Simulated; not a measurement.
# SiHO (quartet): PBE, r2SCAN, PBE0, B3LYP over a scan of the angle O2–Si1–H3, cc-pVDZ, part 2 of 3

Gaussian basis; cc-pVDZ, all electrons in the functionals. The steps go on from the part before.

## 16. r2SCAN, 154.7°

The input, in.yaml:

```yaml
crystal:
  periodic: [false, false, false]
  atoms:
    - {symbol: Si, position_ang: [0.000000, 0.121685, 0.570347]}
    - {symbol: O, position_ang: [0.000000, -0.280268, -1.110635]}
    - {symbol: H, position_ang: [0.000000, 1.058134, 1.737226]}
basis:
  gaussian: {orbitals: cc-pVDZ}
magnetization: {spin_polarized: true, initial_magnetization: 3}
hamiltonian: {xc: {name: r2SCAN}}
output: {forces: true}
```

Command:

```console
$ dft run in.yaml --threads 1 --pin off --events-out ev --progress --plain --max-ram 2393MiB
```

What it wrote:

```text
Functional definition: r2SCAN
  name "r2SCAN"
  cite "Furness, Kaplan, Ning, Perdew & Sun, J. Phys. Chem. Lett. 11, 8208 (2020) doi:10.1021/acs.jpclett.0c02405"
  cite "Furness, Kaplan, Ning, Perdew & Sun, J. Phys. Chem. Lett. 11, 9248 (2020) doi:10.1021/acs.jpclett.0c03077"
  parent r2scan
  parameter k0 = 0.174
  parameter k1 = 0.065
  parameter a1 = 4.9479
  exchange = r2scan_x(k0 = k0, k1 = k1, a1 = a1)
  correlation = r2scan_c
431 factors; their error is unknown
mean field evaluation 1: about -9932.4070 eV, gradient 1.6e1 eV
mean field evaluation 2: about -9929.9053 eV, gradient 2.9e1 eV
mean field evaluation 4: about -9933.5604 eV, gradient 9.5e-1 eV
mean field evaluation 8: about -9933.5552 eV, gradient 2.4e-2 eV
mean field evaluation 16: about -9933.5552 eV, gradient 8.5e-5 eV
mean field evaluation 32: about -9933.7463 eV, gradient 2.0e-5 eV
mean field -9933.74627548 eV, -365.0584422887 hartree, gradient 1.6e-6 eV, S^2 3.756642; 2 other end points of the search recorded, 0 dependent functions left out
the calculation of the forces begins
reference -9933.74628428 eV, -365.0584426122 hartree; 13, 10 occupied and 24, 27 virtual orbitals, 431 factors
Total energy: -9933.74628428 eV, -365.0584426122 hartree
Atom 0 at     0.000000     0.121685     0.570347 Å, force    -0.000000    -1.948051     1.893228 eV/Å
Atom 1 at     0.000000    -0.280268    -1.110635 Å, force     0.000000     0.661010    -1.616545 eV/Å
Atom 2 at     0.000000     1.058134     1.737226 Å, force     0.000000     1.287041    -0.276684 eV/Å
Dipole moment:     0.000000     0.188151     0.113725 e Å
```

Wall time 5.5 s (1 thread of Arm Neoverse V2, shared host).

From the report: ⟨S²⟩ of the determinant 3.757 (pure quartet: 3.75).

From 115.5°: +0.631 eV.

## 17. r2SCAN, 180.0°

The input, in.yaml:

```yaml
crystal:
  periodic: [false, false, false]
  atoms:
    - {symbol: Si, position_ang: [0.000000, 0.000000, 0.077398]}
    - {symbol: O, position_ang: [0.000000, 0.000000, -1.650973]}
    - {symbol: H, position_ang: [0.000000, 0.000000, 1.573575]}
basis:
  gaussian: {orbitals: cc-pVDZ}
magnetization: {spin_polarized: true, initial_magnetization: 3}
hamiltonian: {xc: {name: r2SCAN}}
output: {forces: true}
```

Same command.

What it wrote:

```text
Functional definition: r2SCAN
  name "r2SCAN"
  cite "Furness, Kaplan, Ning, Perdew & Sun, J. Phys. Chem. Lett. 11, 8208 (2020) doi:10.1021/acs.jpclett.0c02405"
  cite "Furness, Kaplan, Ning, Perdew & Sun, J. Phys. Chem. Lett. 11, 9248 (2020) doi:10.1021/acs.jpclett.0c03077"
  parent r2scan
  parameter k0 = 0.174
  parameter k1 = 0.065
  parameter a1 = 4.9479
  exchange = r2scan_x(k0 = k0, k1 = k1, a1 = a1)
  correlation = r2scan_c
431 factors; their error is unknown
mean field evaluation 1: about -9931.3562 eV, gradient 1.7e1 eV
mean field evaluation 2: about -9925.1561 eV, gradient 4.1e1 eV
mean field evaluation 4: about -9932.9694 eV, gradient 1.7e0 eV
mean field evaluation 8: about -9932.9947 eV, gradient 3.2e-2 eV
mean field evaluation 16: about -9932.9778 eV, gradient 8.9e-5 eV
mean field evaluation 32: about -9932.4732 eV, gradient 2.4e-1 eV
mean field -9932.97784011 eV, -365.0302028097 hartree, gradient 1.8e-5 eV, S^2 3.759208; 7 other end points of the search recorded, 0 dependent functions left out
the calculation of the forces begins
reference -9932.97784885 eV, -365.0302031311 hartree; 13, 10 occupied and 24, 27 virtual orbitals, 431 factors
Total energy: -9932.97784885 eV, -365.0302031311 hartree
Atom 0 at     0.000000     0.000000     0.077398 Å, force     0.000000     0.000000     0.354094 eV/Å
Atom 1 at     0.000000     0.000000    -1.650973 Å, force    -0.000000    -0.000000    -2.115350 eV/Å
Atom 2 at     0.000000     0.000000     1.573575 Å, force    -0.000000    -0.000000     1.761255 eV/Å
Dipole moment:     0.000000    -0.000000     0.137107 e Å
```

Wall time 7.5 s (1 thread of Arm Neoverse V2, shared host).

From the report: ⟨S²⟩ of the determinant 3.759 (pure quartet: 3.75).

From 115.5°: +1.400 eV.

## 18. PBE0, 69.3°

The input, in.yaml:

```yaml
crystal:
  periodic: [false, false, false]
  atoms:
    - {symbol: Si, position_ang: [0.000000, -0.332735, 0.530069]}
    - {symbol: O, position_ang: [0.000000, 0.511839, -0.977898]}
    - {symbol: H, position_ang: [0.000000, 1.146806, 0.752562]}
basis:
  gaussian: {orbitals: cc-pVDZ}
magnetization: {spin_polarized: true, initial_magnetization: 3}
hamiltonian: {xc: {name: PBE0}}
output: {forces: true, orbitals: {seedname: orbitals}}
```

Same command.

What it wrote:

```text
Functional definition: PBE0
  name "PBE0"
  cite "Adamo & Barone, J. Chem. Phys. 110, 6158 (1999) doi:10.1063/1.478522"
  cite "Perdew, Burke & Ernzerhof, Phys. Rev. Lett. 77, 3865 (1996) doi:10.1103/PhysRevLett.77.3865"
  parent pbe
  parameter a = 0.25
  parameter kappa = 0.804
  parameter beta = 0.06672455060314922
  exchange = (1 - a)*pbe_x(kappa = kappa, mu = beta*pi^2/3) + a*exact_x
  correlation = pbe_c(beta = beta)
357 factors; integrals over basis functions are off by at most 1.2e-3 eV
mean field evaluation 1: about -9927.2778 eV, gradient 2.3e1 eV
mean field evaluation 2: about -9913.3027 eV, gradient 5.8e1 eV
mean field evaluation 4: about -9929.6307 eV, gradient 9.7e-1 eV
mean field evaluation 8: about -9929.7123 eV, gradient 2.3e-1 eV
mean field evaluation 16: about -9929.7155 eV, gradient 6.9e-4 eV
mean field evaluation 32: about -9929.6911 eV, gradient 1.7e0 eV
mean field -9929.71547237 eV, -364.9103130069 hartree, gradient 3.7e-6 eV, S^2 3.757696; 1 other end points of the search recorded, 0 dependent functions left out
the calculation of the forces begins
reference -9929.71549124 eV, -364.9103137003 hartree; 13, 10 occupied and 24, 27 virtual orbitals, 357 factors
Total energy: -9929.71549124 eV, -364.9103137003 hartree
Atom 0 at     0.000000    -0.332735     0.530069 Å, force     0.000000     0.245952    -0.677633 eV/Å
Atom 1 at     0.000000     0.511839    -0.977898 Å, force    -0.000000    -0.886336    -0.750374 eV/Å
Atom 2 at     0.000000     1.146806     0.752562 Å, force     0.000000     0.640384     1.428007 eV/Å
Dipole moment:    -0.000000    -0.286348     0.327466 e Å
```

It took 1.5 s on 1 thread of Arm Neoverse V2, shared host.

From the report: ⟨S²⟩ of the determinant 3.758 (pure quartet: 3.75).

The fields below are evaluated on a grid from the run's orbitals.

Frontier orbitals at PBE0/cc-pVDZ (alpha spin), with the share of their density that lies nearest to each atom:

| orbital | energy (eV) | lies on |
| --- | --- | --- |
| HOMO | -5.21 | Si1 77 %; O2 14 %; H3 8 % |
| LUMO | -1.09 | Si1 68 %; H3 17 %; O2 15 % |

ELF in a plane through or near 3 of the atoms.

Ten even steps from ' ' (0.00) to '@' (1.00):
```
                                                        
                                                        
                        ..::--------::..                
                      ..::==++**++++==::..              
                    ..::--++########**==::              
                    ::::====----++++**==::..            
                ..--====--..==**....::--..              
            ..::--++****----####**--..::..              
            ::==**######==::**##==::::--::              
          ..==**##==++####::....--++####==..            
          ..==##**--::==**::==%%@@@@@@@@**--            
          ..==##%%######==..**@@@@@@@@@@%%++..          
          ..--**##%%%%##--..##@@@@@@@@@@@@**..          
            ::==******==....**@@@@@@@@@@%%++..          
              ....::....    --%%@@@@@@%%**::            
                            ::**%%%%##++::              
                                ....                    
                                                        
                                                        
                                                        
```
The map spans 7.3 Å across and 6.8 Å up, centred on the molecule. Atoms in the plane (x, y in Å): Si1 (0.4, 0.8), O2 (-1.1, -0.2), H3 (0.7, -0.7).

On the surface of density 0.002 e/bohr³ the electrostatic potential runs from -1.13 V near O2 to 2.18 V near Si1.

The spin density lies nearest to Si1 52 %; O2 38 %; H3 10 %.

## 19. PBE0, 87.8°

The input, in.yaml:

```yaml
crystal:
  periodic: [false, false, false]
  atoms:
    - {symbol: Si, position_ang: [0.000000, -0.241605, 0.566028]}
    - {symbol: O, position_ang: [0.000000, 0.349592, -1.058088]}
    - {symbol: H, position_ang: [0.000000, 1.182932, 1.023454]}
basis:
  gaussian: {orbitals: cc-pVDZ}
magnetization: {spin_polarized: true, initial_magnetization: 3}
hamiltonian: {xc: {name: PBE0}}
output: {forces: true, orbitals: {seedname: orbitals}}
```

Same command.

What it wrote:

```text
Functional definition: PBE0
  name "PBE0"
  cite "Adamo & Barone, J. Chem. Phys. 110, 6158 (1999) doi:10.1063/1.478522"
  cite "Perdew, Burke & Ernzerhof, Phys. Rev. Lett. 77, 3865 (1996) doi:10.1103/PhysRevLett.77.3865"
  parent pbe
  parameter a = 0.25
  parameter kappa = 0.804
  parameter beta = 0.06672455060314922
  exchange = (1 - a)*pbe_x(kappa = kappa, mu = beta*pi^2/3) + a*exact_x
  correlation = pbe_c(beta = beta)
357 factors; integrals over basis functions are off by at most 1.1e-3 eV
mean field evaluation 1: about -9928.5903 eV, gradient 1.8e1 eV
mean field evaluation 2: about -9923.4431 eV, gradient 3.8e1 eV
mean field evaluation 4: about -9930.1568 eV, gradient 6.9e-1 eV
mean field evaluation 8: about -9930.2282 eV, gradient 2.2e-1 eV
mean field evaluation 16: about -9930.2316 eV, gradient 2.4e-3 eV
mean field evaluation 32: about -9930.1060 eV, gradient 3.6e0 eV
mean field -9930.23156829 eV, -364.9292791820 hartree, gradient 7.2e-6 eV, S^2 3.754825; 1 other end points of the search recorded, 0 dependent functions left out
the calculation of the forces begins
reference -9930.23158798 eV, -364.9292799054 hartree; 13, 10 occupied and 24, 27 virtual orbitals, 357 factors
Total energy: -9930.23158798 eV, -364.9292799054 hartree
Atom 0 at     0.000000    -0.241605     0.566028 Å, force     0.000000     0.332146    -0.149963 eV/Å
Atom 1 at     0.000000     0.349592    -1.058088 Å, force     0.000000    -0.454101    -0.695602 eV/Å
Atom 2 at     0.000000     1.182932     1.023454 Å, force     0.000000     0.121955     0.845564 eV/Å
Dipole moment:    -0.000000    -0.224207     0.298295 e Å
```

It took 1.5 s on 1 thread of Arm Neoverse V2, shared host.

From the report: ⟨S²⟩ of the determinant 3.755 (pure quartet: 3.75).

## 20. PBE0, 101.5°

The input, in.yaml:

```yaml
crystal:
  periodic: [false, false, false]
  atoms:
    - {symbol: Si, position_ang: [0.000000, -0.169931, 0.583209]}
    - {symbol: O, position_ang: [0.000000, 0.223337, -1.099827]}
    - {symbol: H, position_ang: [0.000000, 1.189880, 1.207274]}
basis:
  gaussian: {orbitals: cc-pVDZ}
magnetization: {spin_polarized: true, initial_magnetization: 3}
hamiltonian: {xc: {name: PBE0}}
output: {orbitals: {seedname: orbitals}}
```

Same command.

What it wrote, shortened:

```text
Functional definition: PBE0
  name "PBE0"
  cite "Adamo & Barone, J. Chem. Phys. 110, 6158 (1999) doi:10.1063/1.478522"
  cite "Perdew, Burke & Ernzerhof, Phys. Rev. Lett. 77, 3865 (1996) doi:10.1103/PhysRevLett.77.3865"
  parent pbe
[...]
357 factors; integrals over basis functions are off by at most 1.1e-3 eV
[...]
mean field -9930.41959814 eV, -364.9361891516 hartree, gradient 6.3e-6 eV, S^2 3.754220; 1 other end points of the search recorded, 0 dependent functions left out
reference -9930.41961806 eV, -364.9361898835 hartree; 13, 10 occupied and 24, 27 virtual orbitals, 357 factors
Total energy: -9930.41961806 eV, -364.9361898835 hartree
```

Wall time 1.7 s (1 thread of Arm Neoverse V2, shared host).

From the report: ⟨S²⟩ of the determinant 3.754 (pure quartet: 3.75).

## 21. PBE0, 115.5°

The input, in.yaml:

```yaml
crystal:
  periodic: [false, false, false]
  atoms:
    - {symbol: Si, position_ang: [0.000000, -0.094440, 0.592147]}
    - {symbol: O, position_ang: [0.000000, 0.091474, -1.126196]}
    - {symbol: H, position_ang: [0.000000, 1.179495, 1.376770]}
basis:
  gaussian: {orbitals: cc-pVDZ}
magnetization: {spin_polarized: true, initial_magnetization: 3}
hamiltonian: {xc: {name: PBE0}}
output: {forces: true, orbitals: {seedname: orbitals}}
```

The command is unchanged.

What it wrote:

```text
Functional definition: PBE0
  name "PBE0"
  cite "Adamo & Barone, J. Chem. Phys. 110, 6158 (1999) doi:10.1063/1.478522"
  cite "Perdew, Burke & Ernzerhof, Phys. Rev. Lett. 77, 3865 (1996) doi:10.1103/PhysRevLett.77.3865"
  parent pbe
  parameter a = 0.25
  parameter kappa = 0.804
  parameter beta = 0.06672455060314922
  exchange = (1 - a)*pbe_x(kappa = kappa, mu = beta*pi^2/3) + a*exact_x
  correlation = pbe_c(beta = beta)
357 factors; integrals over basis functions are off by at most 1.0e-3 eV
mean field evaluation 1: about -9929.4244 eV, gradient 1.5e1 eV
mean field evaluation 2: about -9928.3294 eV, gradient 2.2e1 eV
mean field evaluation 4: about -9930.3776 eV, gradient 4.5e-1 eV
mean field evaluation 8: about -9930.4379 eV, gradient 1.3e-1 eV
mean field evaluation 16: about -9930.4390 eV, gradient 1.3e-3 eV
mean field evaluation 32: about -9930.5072 eV, gradient 3.7e-2 eV
mean field -9930.50925007 eV, -364.9394837992 hartree, gradient 5.6e-6 eV, S^2 3.754877; 2 other end points of the search recorded, 0 dependent functions left out
the calculation of the forces begins
reference -9930.50926998 eV, -364.9394845307 hartree; 13, 10 occupied and 24, 27 virtual orbitals, 357 factors
Total energy: -9930.50926998 eV, -364.9394845307 hartree
Atom 0 at     0.000000    -0.094440     0.592147 Å, force    -0.000000    -0.290859     0.959675 eV/Å
Atom 1 at     0.000000     0.091474    -1.126196 Å, force     0.000000     0.102773    -1.096982 eV/Å
Atom 2 at     0.000000     1.179495     1.376770 Å, force    -0.000000     0.188086     0.137308 eV/Å
Dipole moment:     0.000000    -0.010731     0.232893 e Å
```

It took 2.8 s on 1 thread of Arm Neoverse V2, shared host.

From the report: ⟨S²⟩ of the determinant 3.755 (pure quartet: 3.75).

## 22. PBE0, 119.7°

The input, in.yaml:

```yaml
crystal:
  periodic: [false, false, false]
  atoms:
    - {symbol: Si, position_ang: [0.000000, -0.071140, 0.593130]}
    - {symbol: O, position_ang: [0.000000, 0.050992, -1.130921]}
    - {symbol: H, position_ang: [0.000000, 1.172855, 1.424406]}
basis:
  gaussian: {orbitals: cc-pVDZ}
magnetization: {spin_polarized: true, initial_magnetization: 3}
hamiltonian: {xc: {name: PBE0}}
output: {orbitals: {seedname: orbitals}}
```

The command is unchanged.

What it wrote, shortened:

```text
Functional definition: PBE0
  name "PBE0"
  cite "Adamo & Barone, J. Chem. Phys. 110, 6158 (1999) doi:10.1063/1.478522"
  cite "Perdew, Burke & Ernzerhof, Phys. Rev. Lett. 77, 3865 (1996) doi:10.1103/PhysRevLett.77.3865"
  parent pbe
[...]
357 factors; integrals over basis functions are off by at most 1.1e-3 eV
[...]
mean field -9930.50269879 eV, -364.9392430441 hartree, gradient 3.5e-6 eV, S^2 3.754721; 2 other end points of the search recorded, 0 dependent functions left out
reference -9930.50271831 eV, -364.9392437614 hartree; 13, 10 occupied and 24, 27 virtual orbitals, 357 factors
Total energy: -9930.50271831 eV, -364.9392437614 hartree
```

Run time: 2.6 s. Hardware: 1 thread of Arm Neoverse V2, shared host.

From the report: ⟨S²⟩ of the determinant 3.755 (pure quartet: 3.75).

From 115.5°: +0.007 eV.

The fields below are evaluated on a grid from the run's orbitals.

Frontier orbitals at PBE0/cc-pVDZ (alpha spin), with the share of their density that lies nearest to each atom:

| orbital | energy (eV) | lies on |
| --- | --- | --- |
| HOMO-1 | -7.66 | Si1 58 %; H3 25 %; O2 17 % |
| HOMO | -5.48 | Si1 76 %; H3 13 %; O2 11 % |
| LUMO | -0.08 | Si1 48 %; O2 28 %; H3 23 % |

ELF in a plane through or near 3 of the atoms.

Values, 10 rows by 14 columns:
```
0.00 0.00 0.00 0.00 0.00 0.01 0.03 0.04 0.02 0.00 0.00 0.00 0.00 0.00
0.00 0.00 0.00 0.00 0.01 0.11 0.32 0.41 0.24 0.06 0.00 0.00 0.00 0.00
0.00 0.00 0.00 0.00 0.03 0.22 0.68 0.84 0.62 0.16 0.02 0.00 0.00 0.00
0.00 0.00 0.01 0.15 0.25 0.32 0.41 0.14 0.42 0.19 0.04 0.01 0.00 0.00
0.00 0.00 0.26 0.77 0.88 0.80 0.12 0.83 0.30 0.91 0.83 0.31 0.01 0.00
0.00 0.01 0.36 0.85 0.52 0.64 0.65 0.09 0.95 1.00 0.99 0.81 0.05 0.00
0.00 0.00 0.17 0.68 0.89 0.88 0.57 0.22 0.93 1.00 0.99 0.70 0.03 0.00
0.00 0.00 0.02 0.26 0.56 0.58 0.18 0.03 0.51 0.87 0.72 0.16 0.00 0.00
0.00 0.00 0.00 0.01 0.05 0.04 0.00 0.00 0.04 0.08 0.03 0.00 0.00 0.00
0.00 0.00 0.00 0.00 0.00 0.00 0.00 0.00 0.00 0.00 0.00 0.00 0.00 0.00
```
The map spans 8.1 Å across and 6.3 Å up, centred on the molecule. Atoms in the plane (x, y in Å): Si1 (0.1, 0.5), O2 (-1.4, -0.2), H3 (1.3, -0.3).

On the surface of density 0.002 e/bohr³ the electrostatic potential runs from -0.91 V near O2 to 1.37 V near H3.

The spin density lies nearest to Si1 50 %; O2 40 %; H3 10 %.

## 23. PBE0, 139.4°

The input, in.yaml:

```yaml
crystal:
  periodic: [false, false, false]
  atoms:
    - {symbol: Si, position_ang: [0.000000, 0.037732, 0.587043]}
    - {symbol: O, position_ang: [0.000000, -0.136868, -1.132487]}
    - {symbol: H, position_ang: [0.000000, 1.121184, 1.618874]}
basis:
  gaussian: {orbitals: cc-pVDZ}
magnetization: {spin_polarized: true, initial_magnetization: 3}
hamiltonian: {xc: {name: PBE0}}
output: {forces: true, orbitals: {seedname: orbitals}}
```

Launched as before.

What it wrote:

```text
Functional definition: PBE0
  name "PBE0"
  cite "Adamo & Barone, J. Chem. Phys. 110, 6158 (1999) doi:10.1063/1.478522"
  cite "Perdew, Burke & Ernzerhof, Phys. Rev. Lett. 77, 3865 (1996) doi:10.1103/PhysRevLett.77.3865"
  parent pbe
  parameter a = 0.25
  parameter kappa = 0.804
  parameter beta = 0.06672455060314922
  exchange = (1 - a)*pbe_x(kappa = kappa, mu = beta*pi^2/3) + a*exact_x
  correlation = pbe_c(beta = beta)
356 factors; integrals over basis functions are off by at most 1.4e-3 eV
mean field evaluation 1: about -9929.1957 eV, gradient 1.4e1 eV
mean field evaluation 2: about -9928.5222 eV, gradient 1.9e1 eV
mean field evaluation 4: about -9930.0533 eV, gradient 4.4e-1 eV
mean field evaluation 8: about -9930.1142 eV, gradient 1.2e-1 eV
mean field evaluation 16: about -9930.1150 eV, gradient 1.3e-3 eV
mean field evaluation 32: about -9930.2638 eV, gradient 6.1e-2 eV
mean field -9930.26493806 eV, -364.9305054984 hartree, gradient 4.9e-6 eV, S^2 3.754348; 2 other end points of the search recorded, 0 dependent functions left out
the calculation of the forces begins
reference -9930.26495837 eV, -364.9305062447 hartree; 13, 10 occupied and 24, 27 virtual orbitals, 356 factors
Total energy: -9930.26495837 eV, -364.9305062447 hartree
Atom 0 at     0.000000     0.037732     0.587043 Å, force     0.000000    -1.327232     1.493450 eV/Å
Atom 1 at     0.000000    -0.136868    -1.132487 Å, force    -0.000000     0.549821    -1.172291 eV/Å
Atom 2 at     0.000000     1.121184     1.618874 Å, force    -0.000000     0.777411    -0.321159 eV/Å
Dipole moment:     0.000000     0.118757     0.179578 e Å
```

Wall time 2.6 s (1 thread of Arm Neoverse V2, shared host).

From the report: ⟨S²⟩ of the determinant 3.754 (pure quartet: 3.75).

From 115.5°: +0.244 eV.

## 24. PBE0, 154.7°

The input, in.yaml:

```yaml
crystal:
  periodic: [false, false, false]
  atoms:
    - {symbol: Si, position_ang: [0.000000, 0.121685, 0.570347]}
    - {symbol: O, position_ang: [0.000000, -0.280268, -1.110635]}
    - {symbol: H, position_ang: [0.000000, 1.058134, 1.737226]}
basis:
  gaussian: {orbitals: cc-pVDZ}
magnetization: {spin_polarized: true, initial_magnetization: 3}
hamiltonian: {xc: {name: PBE0}}
output: {forces: true, orbitals: {seedname: orbitals}}
```

Same command.

What it wrote:

```text
Functional definition: PBE0
  name "PBE0"
  cite "Adamo & Barone, J. Chem. Phys. 110, 6158 (1999) doi:10.1063/1.478522"
  cite "Perdew, Burke & Ernzerhof, Phys. Rev. Lett. 77, 3865 (1996) doi:10.1103/PhysRevLett.77.3865"
  parent pbe
  parameter a = 0.25
  parameter kappa = 0.804
  parameter beta = 0.06672455060314922
  exchange = (1 - a)*pbe_x(kappa = kappa, mu = beta*pi^2/3) + a*exact_x
  correlation = pbe_c(beta = beta)
356 factors; integrals over basis functions are off by at most 1.4e-3 eV
mean field evaluation 1: about -9928.7127 eV, gradient 1.4e1 eV
mean field evaluation 2: about -9928.0107 eV, gradient 2.0e1 eV
mean field evaluation 4: about -9929.6267 eV, gradient 5.0e-1 eV
mean field evaluation 8: about -9929.6925 eV, gradient 1.4e-1 eV
mean field evaluation 16: about -9929.6937 eV, gradient 2.4e-3 eV
mean field evaluation 32: about -9929.8664 eV, gradient 7.5e-1 eV
mean field -9929.87310825 eV, -364.9161060184 hartree, gradient 1.3e-6 eV, S^2 3.754383; 4 other end points of the search recorded, 0 dependent functions left out
the calculation of the forces begins
reference -9929.87312873 eV, -364.9161067710 hartree; 13, 10 occupied and 24, 27 virtual orbitals, 356 factors
Total energy: -9929.87312873 eV, -364.9161067710 hartree
Atom 0 at     0.000000     0.121685     0.570347 Å, force     0.000000    -1.982838     1.754787 eV/Å
Atom 1 at     0.000000    -0.280268    -1.110635 Å, force    -0.000000     0.696334    -1.474846 eV/Å
Atom 2 at     0.000000     1.058134     1.737226 Å, force     0.000000     1.286504    -0.279941 eV/Å
Dipole moment:     0.000000     0.197796     0.133008 e Å
```

Wall time 2.8 s (1 thread of Arm Neoverse V2, shared host).

From the report: ⟨S²⟩ of the determinant 3.754 (pure quartet: 3.75).

From 115.5°: +0.636 eV.

[end of part 2 of 3]
